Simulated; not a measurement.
# SiPH (singlet): correlated methods under varied settings at distance Si1–H3 = 1.176 Å

Aim: run SiPH (singlet) at one geometry under a spread of methods and options, and see what each costs and gives.

The runs use an electronic-structure code, Gaussian basis; the settings change from run to run.

9 further runs of the same task are left out: 7 that didn't finish, 2 set aside as unsound or not needed.

### 1 The geometry

The geometry derives from a PBE0/def2-TZVP stationary point (not a proven minimum). One bond is set to the value named and the two fragments are kept rigid.

3 atoms, charge 0, spin multiplicity 1.

Atoms are counted from 1 here; the program's logs count them from 0.

Bond lengths: Si1–P2 1.944 Å, Si1–H3 1.176 Å. Angles: P2–Si1–H3 180.0°.

### 2 BCCD(T) on UHF/def2-mTZVP

File in.yaml:

```yaml
crystal:
  periodic: [false, false, false]
  atoms:
    - {symbol: Si, position_ang: [0.000000, 0.000000, 0.256133]}
    - {symbol: P, position_ang: [0.000000, 0.000000, -1.688267]}
    - {symbol: H, position_ang: [0.000000, 0.000000, 1.432133]}
basis:
  gaussian: {orbitals: def2-mTZVP}
magnetization: {spin_polarized: true, initial_magnetization: 0}
correlation: {method: bccd_t, electrons: outside_noble_gas}
```

On the command line:

```console
$ dft run in.yaml --threads 1 --pin off --events-out ev --progress --plain --max-ram 2393MiB
```

Standard output, cut to the lines that bear on the results:

```text
Functional definition: HF
  name "HF"
  cite "Fock, Z. Phys. 61, 126 (1930) doi:10.1007/BF01340294"
  parent pbe
[...]
393 factors; integrals over basis functions are off by at most 7.4e-4 eV
[...]
mean field -17146.55288205 eV, -630.1241960645 hartree, gradient 2.6e-6 eV, S^2 0.734867; 5 other end points of the search recorded, 0 dependent functions left out
determinant -17146.55288205 eV, -630.1241960645 hartree, with singles and doubles -17152.18550242 eV, -630.3311910449 hartree
determinant -17143.77325563 eV, -630.0220466776 hartree, with singles and doubles -17148.70429368 eV, -630.2032589834 hartree
10 core orbitals not correlated: weight in the atoms' cores, before any rotation towards them, 1.000 or more for the frozen orbitals, at most 0.000 for the correlated occupied ones
reference -17146.55288205 eV, -630.1241960645 hartree; 5, 5 occupied and 32, 32 virtual orbitals, 393 factors
second order -4.37058462 eV of doubles, -0.00000000 eV of singles
cycle   1  -5.62956986 eV  change    3.1e-3 eV  update   6.7e-2
[...]
cycle  13  -5.64924545 eV  change   -9.9e-6 eV  update   3.5e-6
perturbative correction -0.37872685 eV, -0.0139179550 hartree
Total energy: -17152.58085436 eV, -630.3457199608 hartree
```

Run time: 18 s. Hardware: 1 thread of Intel Xeon at 2.50GHz, shared host.

From the report: ⟨S²⟩ of the determinant 0.735 (pure singlet: 0.00); correlation -6.0280 eV; largest double amplitude 0.12. The determinant is far from a pure spin state, so its energy mixes those of several spin states (harmless only where they are near-degenerate, as at dissociation).

### 3 NEVPT2(2,4)/6-31G*

File in.yaml:

```yaml
crystal:
  periodic: [false, false, false]
  atoms:
    - {symbol: Si, position_ang: [0.000000, 0.000000, 0.256133]}
    - {symbol: P, position_ang: [0.000000, 0.000000, -1.688267]}
    - {symbol: H, position_ang: [0.000000, 0.000000, 1.432133]}
basis:
  gaussian: {orbitals: "6-31G*", fitting: {mean_field: def2-universal-jkfit}, point_charges: [{charge: 0.50, position_ang: [3.884, 0.621, -0.784]}]}
correlation: {method: sc_nevpt2, electrons: all, active_space: {window: {electrons: 2, orbitals: 4}, states: [{multiplicity: 1, weights: [1, 1, 0.5]}, {multiplicity: 3, weights: [1]}]}}
```

The command is unchanged.

Standard output, cut to the lines that bear on the results:

```text
Functional definition: HF
  name "HF"
  cite "Fock, Z. Phys. 61, 126 (1930) doi:10.1007/BF01340294"
  parent pbe
[...]
274 factors; integrals over basis functions are off by at most 4.4e-2 eV
[...]
mean field -17145.40864344 eV, -630.0821460710 hartree, gradient 2.4e-6 eV, S^2 0.000000; 0 other end points of the search recorded, 0 dependent functions left out; unrestricted orbitals would lower it
reference -17145.40864344 eV, -630.0821460710 hartree; 15, 15 occupied and 25, 25 virtual orbitals, 274 factors
state -17145.86267532 eV, -630.0988314350 hartree
state -17142.51491332 eV, -629.9758034507 hartree
state -17140.67208745 eV, -629.9080808489 hartree
state -17145.86267532 eV, -630.0988314350 hartree; corrected -17151.30966737 eV, -630.2990047004 hartree
state -17142.51491332 eV, -629.9758034507 hartree; corrected -17147.47552944 eV, -630.1581027307 hartree
state -17140.67208745 eV, -629.9080808489 hartree; corrected -17145.95226052 eV, -630.1021236304 hartree
state -17143.42282721 eV, -630.0091686705 hartree
state -17143.42282721 eV, -630.0091686705 hartree; corrected -17148.32257124 eV, -630.1892309426 hartree
Total energy: -17148.59539952 eV, -630.1992571968 hartree
```

Run time: 2.2 s. Hardware: 1 thread of Intel Xeon at 2.50GHz, shared host.

From the report: 16 determinants; active occupations (of the averaged states) 1.24, 0.33, 0.29, 0.14.

### 4 CISD/6-31G

File in.yaml:

```yaml
crystal:
  periodic: [false, false, false]
  atoms:
    - {symbol: Si, position_ang: [0.000000, 0.000000, 0.256133]}
    - {symbol: P, position_ang: [0.000000, 0.000000, -1.688267]}
    - {symbol: H, position_ang: [0.000000, 0.000000, 1.432133]}
basis:
  gaussian: {orbitals: 6-31G, point_charges: [{charge: -0.50, position_ang: [4.057, 0.245, -0.216]}]}
correlation: {active_space: {ras: {orbitals: [5, 0, 13], electrons: 10, max_holes: 2, max_particles: 2}, fixed_orbitals: true}}
```

Launched as before.

Standard output:

```text
Functional definition: HF
  name "HF"
  cite "Fock, Z. Phys. 61, 126 (1930) doi:10.1007/BF01340294"
  parent pbe
  exchange = exact_x
  correlation = 0
312 factors; integrals over basis functions are off by at most 9.9e-5 eV
mean field evaluation 1: about -17142.5276 eV, gradient 1.7e1 eV
mean field evaluation 2: about -17142.5328 eV, gradient 1.7e1 eV
mean field evaluation 4: about -17143.8724 eV, gradient 1.3e0 eV
mean field evaluation 8: about -17143.8894 eV, gradient 3.2e-2 eV
mean field -17143.88936639 eV, -630.0263136692 hartree, gradient 1.9e-6 eV, S^2 0.000000; 0 other end points of the search recorded, 0 dependent functions left out
reference -17143.88936639 eV, -630.0263136692 hartree; 15, 15 occupied and 13, 13 virtual orbitals, 312 factors
state -17147.31911615 eV, -630.1523546482 hartree
Total energy: -17147.31911615 eV, -630.1523546482 hartree
```

Wall time 1.3 s (1 thread of Intel Xeon at 2.50GHz, shared host).

From the report: 5,916 determinants.

### 5 BCCD(T) on RHF/def2-TZVP

File in.yaml:

```yaml
crystal:
  periodic: [false, false, false]
  atoms:
    - {symbol: Si, position_ang: [0.000000, 0.000000, 0.256133]}
    - {symbol: P, position_ang: [0.000000, 0.000000, -1.688267]}
    - {symbol: H, position_ang: [0.000000, 0.000000, 1.432133]}
basis:
  gaussian: {orbitals: def2-TZVP}
magnetization: {spin_polarized: false}
correlation: {method: bccd_t, electrons: outside_noble_gas}
scf: {lower_state_search: off}
output: {forces: true}
```

Same command.

Standard output, cut to the lines that bear on the results:

```text
Functional definition: HF
  name "HF"
  cite "Fock, Z. Phys. 61, 126 (1930) doi:10.1007/BF01340294"
  parent pbe
[...]
482 factors; integrals over basis functions are off by at most 9.6e-4 eV
[...]
mean field -17146.83797891 eV, -630.1346731807 hartree, gradient 2.8e-6 eV, S^2 0.000000; 0 other end points of the search recorded, 0 dependent functions left out; unrestricted orbitals would lower it
10 core orbitals not correlated: weight in the atoms' cores, before any rotation towards them, 1.000 or more for the frozen orbitals, at most 0.000 for the correlated occupied ones
reference -17146.83797891 eV, -630.1346731807 hartree; 5, 5 occupied and 65, 65 virtual orbitals, 482 factors
second order -6.83088217 eV of doubles, -0.00000000 eV of singles
cycle   1  -7.06737565 eV  change   -2.4e-1 eV  update   9.9e-2
[...]
cycle  12  -7.39588354 eV  change   -4.2e-7 eV  update   1.1e-6
perturbative correction -0.54922470 eV, -0.0201836355 hartree
[...]
Total energy: -17154.78308715 eV, -630.4266505231 hartree
Atom 0 at     0.000000     0.000000     0.256133 Å, force     0.000000     0.000000   -10.599004 eV/Å
Atom 1 at     0.000000     0.000000    -1.688267 Å, force    -0.000000     0.000000    -0.888808 eV/Å
Atom 2 at     0.000000     0.000000     1.432133 Å, force    -0.000000    -0.000000    11.487812 eV/Å
Dipole moment:    -0.000000    -0.000000     0.500992 e Å
Checks for a lower state left out: starts, cluster_reference, orbital_swaps, neighbouring_geometries, increment
```

Run time: 16 s. Hardware: 1 thread of Intel Xeon at 2.50GHz, shared host; peak memory 0.29 GiB.

From the report: correlation -7.9451 eV; largest double amplitude 0.11.

### 6 NEVPT2(10,7)/6-31G

File in.yaml:

```yaml
crystal:
  periodic: [false, false, false]
  atoms:
    - {symbol: Si, position_ang: [0.000000, 0.000000, 0.256133]}
    - {symbol: P, position_ang: [0.000000, 0.000000, -1.688267]}
    - {symbol: H, position_ang: [0.000000, 0.000000, 1.432133]}
basis:
  gaussian: {orbitals: 6-31G}
correlation: {method: sc_nevpt2, electrons: outside_noble_gas, active_space: {window: {electrons: 10, orbitals: 7}, states: [{multiplicity: 1, weights: [1, 1]}, {multiplicity: 3, weights: [1]}]}}
```

The command is unchanged.

Standard output, cut to the lines that bear on the results:

```text
Functional definition: HF
  name "HF"
  cite "Fock, Z. Phys. 61, 126 (1930) doi:10.1007/BF01340294"
  parent pbe
[...]
541 factors; integrals over basis functions are off by at most 4.0e-8 eV
[...]
mean field -17143.85526334 eV, -630.0250604054 hartree, gradient 1.4e-6 eV, S^2 0.000000; 0 other end points of the search recorded, 0 dependent functions left out; unrestricted orbitals would lower it
reference -17143.85526334 eV, -630.0250604054 hartree; 15, 15 occupied and 13, 13 virtual orbitals, 541 factors
state -17145.50794725 eV, -630.0857954189 hartree
state -17141.25450512 eV, -629.9294843034 hartree
state -17145.50794725 eV, -630.0857954189 hartree; corrected -17147.09753976 eV, -630.1442118660 hartree
state -17141.25450512 eV, -629.9294843034 hartree; corrected -17142.72948862 eV, -629.9836889474 hartree
state -17142.95161892 eV, -629.9918520854 hartree
state -17142.95161892 eV, -629.9918520854 hartree; corrected -17144.48329916 eV, -630.0481402960 hartree
Total energy: -17144.77010918 eV, -630.0586803698 hartree
```

Wall time 2.8 s (1 thread of Intel Xeon at 2.50GHz, shared host).

From the report: 113 determinants; active occupations (of the averaged states) 2.00, 2.00, 1.99, 1.60, 1.60, 0.40, 0.40.

### 7 All runs side by side

```tsv
level	correlated	functions	energy (eV)	time
BCCD(T) on UHF/def2-mTZVP	outside noble gas	47	-17152.5809	18 s
NEVPT2(2,4)/6-31G* (mean of several states, beside a point charge)	all	40	-17148.5954	2.2 s
CISD/6-31G (beside a point charge)	valence	28	-17147.3191	1.3 s
BCCD(T) on RHF/def2-TZVP	outside noble gas	80	-17154.7831	16 s
NEVPT2(10,7)/6-31G (mean of several states)	outside noble gas	28	-17144.7701	2.8 s
```

### 8 Outcome

```
quantity                                      value
    runs                                          5
quickest  CISD/6-31G (beside a point charge), 1.3 s
 slowest            BCCD(T) on UHF/def2-mTZVP, 18 s
```

In words: Total energies in different bases, with other cores or another treatment of relativity can't be set against each other. BCCD(T) on UHF/def2-mTZVP took 14 times as long as CISD/6-31G (beside a point charge); the jobs differ in more than the method.
